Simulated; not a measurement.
## Property card for La2O3

La₂O₃:
Space group P-3m1 (No. 164); a = b = 3.9191 Å, c = 6.1382 Å, α = β = 90.00°, γ = 120.00°

```
atom  site  symmetry       x       y       z
----  ----  --------  ------  ------  ------
La      2d       3m.  0.3333  0.6667  0.2474
O       1a      -3m.  0.0000  0.0000  0.0000
O       2d       3m.  0.6667  0.3333  0.3546
```

Space group P-3m1 (No. 164), La2O3 or Ni2Al3 type; conventional cell a = 3.919 Å, b = 3.919 Å, c = 6.138 Å, α = 90.00°, β = 90.00°, γ = 120.00°.

Method: HSE06 (plane waves, PAW). Structure relaxed to zero pressure with the same functional. Other levels are named where they apply.

**Cell and energy**

```yaml
volume_per_atom: 16.33 Å³
density: 6.63 g/cm³
```

**Electronic structure**

```yaml
band_gap: 5.28 eV (indirect)
valence_band_maximum: on the H–A line, 25 % of the way from H
conduction_band_minimum: at K (2 equivalent valleys)
smallest_direct_gap_on_the_standard_path: 5.40 eV
```

**Mechanics**

```yaml
Bulk modulus (Birch–Murnaghan fit): 117 GPa
Pressure derivative B′: 3.6
```

Measured values beside these (the calculation is for a static lattice, so differences also hold thermal and zero-point effects unless the basis says static lattice):

| quantity | measured | HSE06 | basis and source |
|---|---|---|---|
| gap (eV) | 5.50 | 5.28 (no spin–orbit coupling) | optical gap; temperature not stated; phase assumed; as given in arXiv:1208.0503 |
| a (Å) | 3.934 | 3.919 | room temperature; 300 K; as given in Juan A. Santana, Jaron T. Krogel, Paul R. C. Kent et al., The Journal of Chemical Physics (2016), arXiv:1608.06321 |
| c (Å) | 6.130 | 6.138 | temperature not stated; as given in arXiv:1107.4261 |
| B₀ (GPa) | 113 | 117 | room temperature; 300 K; as given in Juan A. Santana, Jaron T. Krogel, Paul R. C. Kent et al., The Journal of Chemical Physics (2016), arXiv:1608.06321 |

The HSE06 relaxation kept the symmetry of its start. The hybrid was solved on a coarse mesh, the path and, where they were found, the r²SCAN edge points; its band edges are the extreme levels among these. Scalar-relativistic: spin–orbit coupling is off unless named, which matters more the heavier the elements.

Potentials: the later of the program's two PAW sets.
